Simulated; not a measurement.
# P2+ (doublet): wave-function methods side by side at distance P1–P2 = 4.339 Å, 6-31G, part 2 of 2

Gaussian basis; 6-31G, core rule «outside noble gas», up to 10 orbitals frozen. Earlier steps stand in the parts before.

### Step 10. CCSDTQ on UHF

The input, in.yaml:

```yaml
crystal:
  periodic: [false, false, false]
  atoms:
    - {symbol: P, position_ang: [0.000000, 0.000000, 0.000000]}
    - {symbol: P, position_ang: [0.000000, 0.000000, 4.339000]}
basis:
  gaussian: {orbitals: 6-31G}
total_charge: 1
magnetization: {spin_polarized: true, initial_magnetization: 1}
correlation: {method: ccsdtq, electrons: outside_noble_gas}
```

Run with:

```
$ dft run in.yaml --threads 1 --pin off --events-out ev --progress --plain --max-ram 2393MiB
```

Output:

```text
Functional definition: HF
  name "HF"
  cite "Fock, Z. Phys. 61, 126 (1930) doi:10.1007/BF01340294"
  parent pbe
  exchange = exact_x
  correlation = 0
478 factors; integrals over basis functions are off by at most 4.6e-8 eV
mean field evaluation 1: about -18522.3091 eV, gradient 1.9e0 eV
mean field evaluation 2: about -18522.3106 eV, gradient 1.9e0 eV
mean field evaluation 4: about -18522.3574 eV, gradient 1.3e-1 eV
mean field evaluation 8: about -18522.3578 eV, gradient 6.1e-4 eV
mean field evaluation 16: about -18527.4576 eV, gradient 7.0e0 eV
mean field evaluation 32: about -18531.2975 eV, gradient 3.9e-6 eV
mean field evaluation 64: about -18522.3566 eV, gradient 1.9e-2 eV
mean field evaluation 96: about -18522.3577 eV, gradient 3.8e-2 eV
mean field evaluation 128: about -18527.3042 eV, gradient 1.2e1 eV
mean field evaluation 160: about -18529.3807 eV, gradient 1.1e-3 eV
mean field evaluation 192: about -18531.2854 eV, gradient 2.1e-1 eV
mean field evaluation 224: about -18531.1901 eV, gradient 2.7e0 eV
mean field evaluation 256: about -18529.3650 eV, gradient 8.6e-4 eV
mean field evaluation 288: about -18529.9231 eV, gradient 7.9e-1 eV
mean field evaluation 320: about -18530.0105 eV, gradient 2.8e-1 eV
mean field evaluation 352: about -18530.0165 eV, gradient 2.6e-1 eV
mean field evaluation 384: about -18530.0161 eV, gradient 2.6e-1 eV
mean field evaluation 416: about -18529.9346 eV, gradient 2.2e0 eV
mean field evaluation 448: about -18529.6704 eV, gradient 3.6e-4 eV
mean field evaluation 480: about -18529.2972 eV, gradient 7.0e-4 eV
mean field evaluation 512: about -18529.3057 eV, gradient 1.9e0 eV
mean field evaluation 544: about -18529.6194 eV, gradient 6.1e-1 eV
mean field evaluation 576: about -18529.3748 eV, gradient 6.7e-2 eV
mean field evaluation 608: about -18529.3426 eV, gradient 5.1e-1 eV
mean field evaluation 640: about -18529.2275 eV, gradient 1.9e-3 eV
mean field evaluation 672: about -18530.0335 eV, gradient 1.3e-2 eV
mean field evaluation 704: about -18528.5194 eV, gradient 5.9e-1 eV
mean field evaluation 736: about -18528.9138 eV, gradient 6.3e-2 eV
mean field evaluation 768: about -18528.7072 eV, gradient 9.2e-1 eV
mean field evaluation 800: about -18528.7563 eV, gradient 3.5e-1 eV
mean field evaluation 832: about -18528.4699 eV, gradient 9.7e-4 eV
mean field evaluation 864: about -18528.4522 eV, gradient 7.1e-2 eV
mean field evaluation 896: about -18528.0961 eV, gradient 3.4e-3 eV
mean field evaluation 928: about -18527.7716 eV, gradient 2.5e0 eV
mean field evaluation 960: about -18527.8844 eV, gradient 2.8e0 eV
mean field evaluation 992: about -18529.3471 eV, gradient 5.7e-4 eV
mean field evaluation 1024: about -18528.5173 eV, gradient 2.8e-4 eV
mean field -18531.29750172 eV, -681.0126222237 hartree, gradient 1.2e-8 eV, S^2 2.749895; 42 other end points of the search recorded, 0 dependent functions left out
determinant -18531.29750172 eV, -681.0126222237 hartree, with singles and doubles -18532.37931847 eV, -681.0523782558 hartree
determinant -18531.26115447 eV, -681.0112864867 hartree, with singles and doubles -18532.31109059 eV, -681.0498709276 hartree
determinant -18530.03351397 eV, -680.9661715305 hartree, with singles and doubles -18531.77743950 eV, -681.0302596118 hartree
determinant -18529.98674075 eV, -680.9644526466 hartree, with singles and doubles -18531.58446740 eV, -681.0231680180 hartree
determinant -18529.93505360 eV, -680.9625531787 hartree, with singles and doubles -18530.67008990 eV, -680.9895652646 hartree
determinant -18529.67036466 eV, -680.9528260395 hartree, with singles and doubles -18530.88156376 eV, -680.9973367854 hartree
determinant -18529.38303798 eV, -680.9422669787 hartree, with singles and doubles -18531.33374343 eV, -681.0139540819 hartree
determinant -18529.38071120 eV, -680.9421814711 hartree, with singles and doubles -18531.32613347 eV, -681.0136744208 hartree
determinant -18529.36460767 eV, -680.9415896776 hartree, with singles and doubles -18531.64262833 eV, -681.0253053925 hartree
determinant -18529.34705217 eV, -680.9409445247 hartree, with singles and doubles -18531.14393004 eV, -681.0069785685 hartree
determinant -18529.29750805 eV, -680.9391238119 hartree, with singles and doubles -18531.10085991 eV, -681.0053957702 hartree
determinant -18529.29722906 eV, -680.9391135593 hartree, with singles and doubles -18531.18225169 eV, -681.0083868633 hartree
determinant -18529.22751235 eV, -680.9365515175 hartree, with singles and doubles -18530.03556921 eV, -680.9662470591 hartree
determinant -18529.22413246 eV, -680.9364273088 hartree, with singles and doubles -18530.67363090 eV, -680.9896953939 hartree
determinant -18529.22254723 eV, -680.9363690525 hartree, with singles and doubles -18531.59155392 eV, -681.0234284426 hartree
determinant -18528.96379756 eV, -680.9268601774 hartree, with singles and doubles -18531.09186143 eV, -681.0050650823 hartree
determinant -18528.91400307 eV, -680.9250302640 hartree, with singles and doubles -18530.50624800 eV, -680.9835441857 hartree
determinant -18528.90777407 eV, -680.9248013524 hartree, with singles and doubles -18530.50019961 eV, -680.9833219113 hartree
determinant -18528.83043496 eV, -680.9219591924 hartree, with singles and doubles -18530.91173020 eV, -680.9984453819 hartree
determinant -18528.82266013 eV, -680.9216734728 hartree, with singles and doubles -18530.50359603 eV, -680.9834467275 hartree
determinant -18528.76026937 eV, -680.9193806546 hartree, with singles and doubles -18530.40614391 eV, -680.9798654284 hartree
determinant -18528.72342403 eV, -680.9180266134 hartree, with singles and doubles -18530.20534998 eV, -680.9724863873 hartree
determinant -18528.71316354 eV, -680.9176495471 hartree, with singles and doubles -18530.24394380 eV, -680.9739046840 hartree
determinant -18528.56617576 eV, -680.9122478461 hartree, with singles and doubles -18531.01036333 eV, -681.0020700825 hartree
determinant -18528.56526388 eV, -680.9122143350 hartree, with singles and doubles -18531.01241493 eV, -681.0021454774 hartree
determinant -18528.51730450 eV, -680.9104518601 hartree, with singles and doubles -18529.97018916 eV, -680.9638443867 hartree
determinant -18528.50988888 eV, -680.9101793411 hartree, with singles and doubles -18529.99520697 eV, -680.9647637745 hartree
determinant -18528.46990871 eV, -680.9087100972 hartree, with singles and doubles -18529.90385415 eV, -680.9614066201 hartree
determinant -18528.09610435 eV, -680.8949730403 hartree, with singles and doubles -18530.25063918 eV, -680.9741507347 hartree
determinant -18528.09606748 eV, -680.8949716852 hartree, with singles and doubles -18530.26748434 eV, -680.9747697830 hartree
determinant -18531.29750172 eV, -681.0126222237 hartree, with singles and doubles -18532.39166454 eV, -681.0528319656 hartree
determinant -18531.26115447 eV, -681.0112864867 hartree, with singles and doubles -18532.31369785 eV, -681.0499667427 hartree
determinant -18522.35772729 eV, -680.6840915728 hartree, with singles and doubles -18529.54623795 eV, -680.9482644670 hartree
10 core orbitals not correlated: weight in the atoms' cores, before any rotation towards them, 1.000 or more for the frozen orbitals, at most 0.000 for the correlated occupied ones
[... 1 line left out ...]
second order -0.69971078 eV of doubles, -0.00000000 eV of singles
[... 318 lines left out ...]
the amplitudes didn't converge, or were refused; trying again from the screening CCSD amplitudes
[... 315 lines left out ...]
Error: not converged in 300 cycles: update norm 3.437e-4, energy change -3.220e-5 eV, smallest ratio of the change in the update to the step in singles and doubles: 1.7e-3
```

Wall time 7.3 min (1 thread of Arm Neoverse V1, shared host); peak memory 0.3 GiB.

The run did not converge; it gives no energy for the table.

### Step 11. CASSCF and MRCISD+Q, 3 electrons in 3 orbitals

The input, in.yaml:

```yaml
crystal:
  periodic: [false, false, false]
  atoms:
    - {symbol: P, position_ang: [0.000000, 0.000000, 0.000000]}
    - {symbol: P, position_ang: [0.000000, 0.000000, 4.339000]}
basis:
  gaussian: {orbitals: 6-31G}
total_charge: 1
magnetization: {spin_polarized: false, initial_magnetization: 1}
correlation: {method: fic_mrcisd_q, electrons: outside_noble_gas, active_space: {window: {electrons: 3, orbitals: 3}}}
```

The command is unchanged.

Output, cut to the lines that bear on the results:

```text
Functional definition: HF
  name "HF"
  cite "Fock, Z. Phys. 61, 126 (1930) doi:10.1007/BF01340294"
  parent pbe
[...]
280 factors; integrals over basis functions are off by at most 2.4e-4 eV
[...]
mean field -18527.21853535 eV, -680.8627229742 hartree, gradient 3.3e-6 eV, S^2 0.750000; 29 other end points of the search recorded, 0 dependent functions left out
[...]
contracted CI cycle  17: correlation -2.29581820 eV, -0.0843697627 hartree, residual 3.80e-4 eV
contracted CI cycle  18: correlation -2.29581821 eV, -0.0843697629 hartree, residual 1.90e-4 eV
contracted CI cycle  19: correlation -2.29581821 eV, -0.0843697630 hartree, residual 1.10e-4 eV
contracted CI cycle  20: correlation -2.29581821 eV, -0.0843697630 hartree, residual 6.22e-5 eV
state -18529.27302413 eV, -680.9382240444 hartree; corrected -18533.35851258 eV, -681.0883629758 hartree
Total energy: -18533.35851258 eV, -681.0883629758 hartree
```

Wall time 3.5 s (1 thread of Arm Neoverse V1, shared host).

From the report: 9 determinants; active occupations 1.02, 1.00, 0.98.

### Step 12. CASSCF and NEVPT2, 3 electrons in 3 orbitals

in.yaml, as its differences from that of step 11:

```diff
@@ -9,2 +9,2 @@
 magnetization: {spin_polarized: false, initial_magnetization: 1}
-correlation: {method: fic_mrcisd_q, electrons: outside_noble_gas, active_space: {window: {electrons: 3, orbitals: 3}}}
+correlation: {method: sc_nevpt2, electrons: outside_noble_gas, active_space: {window: {electrons: 3, orbitals: 3}}}
```

Same command.

Output, cut to the lines that bear on the results:

```text
Functional definition: HF
  name "HF"
  cite "Fock, Z. Phys. 61, 126 (1930) doi:10.1007/BF01340294"
  parent pbe
[...]
280 factors; integrals over basis functions are off by at most 2.4e-4 eV
[...]
mean field -18527.21853535 eV, -680.8627229742 hartree, gradient 3.3e-6 eV, S^2 0.750000; 29 other end points of the search recorded, 0 dependent functions left out
reference -18526.66627618 eV, -680.8424278241 hartree; 15, 14 occupied and 11, 12 virtual orbitals, 280 factors
state -18529.27302413 eV, -680.9382240444 hartree
state -18529.27302413 eV, -680.9382240444 hartree; corrected -18530.57055142 eV, -680.9859072927 hartree
Total energy: -18530.57055142 eV, -680.9859072927 hartree
```

It took 3.3 s on 1 thread of Arm Neoverse V1, shared host.

From the report: 9 determinants; active occupations 1.02, 1.00, 0.98.

### Step 13. CASSCF and MRCISD+Q, 9 electrons in 8 orbitals

in.yaml, as its differences from that of step 12:

```diff
@@ -9,2 +9,2 @@
 magnetization: {spin_polarized: false, initial_magnetization: 1}
-correlation: {method: sc_nevpt2, electrons: outside_noble_gas, active_space: {window: {electrons: 3, orbitals: 3}}}
+correlation: {method: fic_mrcisd_q, electrons: outside_noble_gas, active_space: {window: {electrons: 9, orbitals: 8}, shells: [{species: P, l: s, shell: 3}, {species: P, l: p, shell: 3}]}}
```

The command is unchanged.

Output, cut to the lines that bear on the results:

```text
Functional definition: HF
  name "HF"
  cite "Fock, Z. Phys. 61, 126 (1930) doi:10.1007/BF01340294"
  parent pbe
[...]
478 factors; integrals over basis functions are off by at most 4.6e-8 eV
[...]
mean field -18527.21854788 eV, -680.8627234347 hartree, gradient 3.4e-6 eV, S^2 0.750000; 28 other end points of the search recorded, 0 dependent functions left out
[...]
contracted CI cycle   5: correlation -0.64813146 eV, -0.0238183918 hartree, residual 6.51e-3 eV
contracted CI cycle   6: correlation -0.64813271 eV, -0.0238184377 hartree, residual 1.82e-3 eV
contracted CI cycle   7: correlation -0.64813280 eV, -0.0238184411 hartree, residual 3.32e-4 eV
state -18531.68161215 eV, -681.0267380215 hartree; corrected -18532.34156546 eV, -681.0509908582 hartree
Total energy: -18532.34156546 eV, -681.0509908582 hartree
Checks for a lower state left out: starts, orbital_swaps
```

Wall time 5 s (1 thread of Arm Neoverse V1, shared host).

From the report: 1,000 determinants; active occupations 2.00, 1.97, 1.03, 1.03, 1.00, 0.97, 0.97, 0.03.

### Step 14. CASSCF and MRCISD+Q(relaxed), 9 electrons in 8 orbitals

The input, in.yaml:

```yaml
crystal:
  periodic: [false, false, false]
  atoms:
    - {symbol: P, position_ang: [0.000000, 0.000000, 0.000000]}
    - {symbol: P, position_ang: [0.000000, 0.000000, 4.339000]}
basis:
  gaussian: {orbitals: 6-31G}
total_charge: 1
magnetization: {spin_polarized: false, initial_magnetization: 1}
correlation: {method: fic_mrcisd_q_relaxed, electrons: outside_noble_gas, active_space: {window: {electrons: 9, orbitals: 8}, shells: [{species: P, l: s, shell: 3}, {species: P, l: p, shell: 3}]}}
```

Same command.

Output, cut to the lines that bear on the results:

```text
Functional definition: HF
  name "HF"
  cite "Fock, Z. Phys. 61, 126 (1930) doi:10.1007/BF01340294"
  parent pbe
[...]
478 factors; integrals over basis functions are off by at most 4.6e-8 eV
[...]
mean field -18527.21854788 eV, -680.8627234347 hartree, gradient 3.4e-6 eV, S^2 0.750000; 28 other end points of the search recorded, 0 dependent functions left out
[...]
contracted CI cycle  20: correlation -0.68184922 eV, -0.0250574966 hartree, residual 2.31e-3 eV
contracted CI cycle  21: correlation -0.68184933 eV, -0.0250575008 hartree, residual 1.62e-3 eV
contracted CI cycle  22: correlation -0.68184941 eV, -0.0250575035 hartree, residual 1.17e-3 eV
state -18531.68161215 eV, -681.0267380215 hartree; corrected -18532.38239412 eV, -681.0524912839 hartree
Total energy: -18532.38239412 eV, -681.0524912839 hartree
Checks for a lower state left out: starts, orbital_swaps
```

It took 6.5 s on 1 thread of Arm Neoverse V1, shared host.

From the report: 1,000 determinants; active occupations 2.00, 1.97, 1.03, 1.03, 1.00, 0.97, 0.97, 0.03.

### Step 15. CASSCF and NEVPT2, 9 electrons in 8 orbitals

The input, in.yaml:

```yaml
crystal:
  periodic: [false, false, false]
  atoms:
    - {symbol: P, position_ang: [0.000000, 0.000000, 0.000000]}
    - {symbol: P, position_ang: [0.000000, 0.000000, 4.339000]}
basis:
  gaussian: {orbitals: 6-31G}
total_charge: 1
magnetization: {spin_polarized: false, initial_magnetization: 1}
correlation: {method: sc_nevpt2, electrons: outside_noble_gas, active_space: {window: {electrons: 9, orbitals: 8}, shells: [{species: P, l: s, shell: 3}, {species: P, l: p, shell: 3}]}}
```

The command is unchanged.

Output, cut to the lines that bear on the results:

```text
Functional definition: HF
  name "HF"
  cite "Fock, Z. Phys. 61, 126 (1930) doi:10.1007/BF01340294"
  parent pbe
[...]
478 factors; integrals over basis functions are off by at most 4.6e-8 eV
[...]
mean field -18527.21854788 eV, -680.8627234347 hartree, gradient 3.4e-6 eV, S^2 0.750000; 28 other end points of the search recorded, 0 dependent functions left out
reference -18527.21854788 eV, -680.8627234347 hartree; 15, 14 occupied and 11, 12 virtual orbitals, 478 factors
state -18531.68161215 eV, -681.0267380215 hartree
state -18531.68161215 eV, -681.0267380215 hartree; corrected -18532.10402655 eV, -681.0422614644 hartree
Total energy: -18532.10402655 eV, -681.0422614644 hartree
Checks for a lower state left out: starts, orbital_swaps
```

Run time: 4.2 s. Hardware: 1 thread of Arm Neoverse V1, shared host.

From the report: 1,000 determinants; active occupations 2.00, 1.97, 1.03, 1.03, 1.00, 0.97, 0.97, 0.03.

### Step 16. Full CI

The input, in.yaml:

```yaml
crystal:
  periodic: [false, false, false]
  atoms:
    - {symbol: P, position_ang: [0.000000, 0.000000, 0.000000]}
    - {symbol: P, position_ang: [0.000000, 0.000000, 4.339000]}
basis:
  gaussian: {orbitals: 6-31G}
total_charge: 1
magnetization: {spin_polarized: false, initial_magnetization: 1}
correlation: {method: fci, electrons: outside_noble_gas}
```

The command is unchanged.

Output, cut to the lines that bear on the results:

```text
Functional definition: HF
  name "HF"
  cite "Fock, Z. Phys. 61, 126 (1930) doi:10.1007/BF01340294"
  parent pbe
[...]
478 factors; integrals over basis functions are off by at most 4.6e-8 eV
[...]
mean field -18527.21854788 eV, -680.8627234347 hartree, gradient 1.7e-8 eV, S^2 0.750000; 29 other end points of the search recorded, 0 dependent functions left out
[...]
unrestricted determinant -18531.29750172 eV, -681.0126222237 hartree, S^2 2.7499
10 core orbitals not correlated: weight in the atoms' cores, before any rotation towards them, 1.000 or more for the frozen orbitals, at most 0.000 for the correlated occupied ones
reference -18526.66630052 eV, -680.8424287187 hartree; 5, 4 occupied and 11, 12 virtual orbitals, 478 factors
state -18532.44495584 eV, -681.0547903846 hartree
Total energy: -18532.44495584 eV, -681.0547903846 hartree
```

It took 68 s on 1 thread of Arm Neoverse V1, shared host; peak memory 0.25 GiB.

From the report: 994,800 determinants, symmetry Ag.

### Step 17. How many determinants matter

Natural occupations of the FCI state about the gap (report; correlated orbitals 1 to 10): 1.973, 1.967, 1.038, 1.038, 0.954, 0.954, 0.820, 0.211, 0.009, 0.006. The count of effectively unpaired electrons, Σ n²(2 − n)², is 5.07; a single determinant of this spin has 1.

### Step 18. Misses and costs

The yardstick is full CI for this spin, exact in this basis with these frozen cores. Rows without a time are mean-field rows or come out of runs for another level: lower rungs of the coupled-cluster runs, CASSCF and MRCISD of the multireference runs, or the Hartree-Fock search.

Differences are taken before rounding.

```csv
method,energy from the lowest ROHF (meV),from FCI (meV),time
UHF,-4079.0,+1147.5,
RMP2,-7333.8,-2107.3,
UMP2,-4778.7,+447.8,
CISD,-3929.4,+1297.0,2 s
RCCSD,-5162.6,+63.8,
UCCSD,-5173.1,+53.3,
RCCSD(T),-5491.3,-264.9,11 s
UCCSD(T),-5202.0,+24.4,4.4 s
BCCD(T),-5203.7,+22.7,10 s
UCCSDT,-5138.7,+87.7,
CISDTQ,-5148.0,+78.4,10 s
UCCSDT(Q),-5149.3,+77.1,24 s
FCI,-5226.4,0,68 s
```

Among the levels timed on like hardware and quicker than the yardstick, those that no quicker one beats, quickest first: CISD (2 s, +1297.0 meV); UCCSD(T) (4.4 s, +24.4 meV); BCCD(T) (10 s, +22.7 meV).

Left out of the table: CASSCF pair, NEVPT2 pair, MRCISD pair, MRCISD+Q pair, CASSCF valence, NEVPT2 valence, MRCISD valence, MRCISD+Q valence (the active space lost an orbital or holds another state than full CI finds).

Left out of the table: ROHF, MRCISD+Q(relaxed) valence (another determinant or state than the rows shown).

The program flags RCCSD(T), UCCSD(T), BCCD(T), UCCSDT(Q) as in doubt (see the logs), so those rows may rest on another solution.

### Step 19. What came out

The summary covers parts 1 to 2.

| quantity | value |
| --- | --- |
| FCI from the ROHF energy | -5.2264 eV |
| RMP2 from FCI | -2107.3 meV |
| UMP2 from FCI | +447.8 meV |
| RCCSD from FCI | +63.8 meV |
| RCCSD(T) from FCI | -264.9 meV |
| UCCSD(T) from FCI | +24.4 meV |
| UCCSDT(Q) from FCI | +77.1 meV |
| levels within 1 kcal/mol (43 meV) | UCCSD(T), BCCD(T) |
| T1 diagnostic | 0.516 |
| effectively unpaired electrons | 5.07 |

**Reading.** RCCSD(T) lands -264.9 meV from the yardstick (5.1 % of the correlation energy). CCSD(T) misses by -264.9 meV on the restricted determinant and by +24.4 meV on the unrestricted one; the two need not hold the same state or core. RMP2, RCCSD(T) fall below full CI, which methods that aren't variational can do. With 5.1 effectively unpaired electrons against 1 the state is strongly multireference. These misses are within one basis, not against nature; the frozen cores of restricted and unrestricted runs differ, which can shift their rows.

Levels on UHF freeze UHF's core orbitals, full CI those of ROHF, so the U rows can settle a little off it for that reason alone.

With open shells the CI space here admits some higher excitations, so it is larger than plain CISD.

For cost: BCCD(T) gets within 22.7 meV in 10 s, where FCI took 68 s; the quickest level in the cost chart, CISD, takes 2 s and misses by 1297.0 meV.
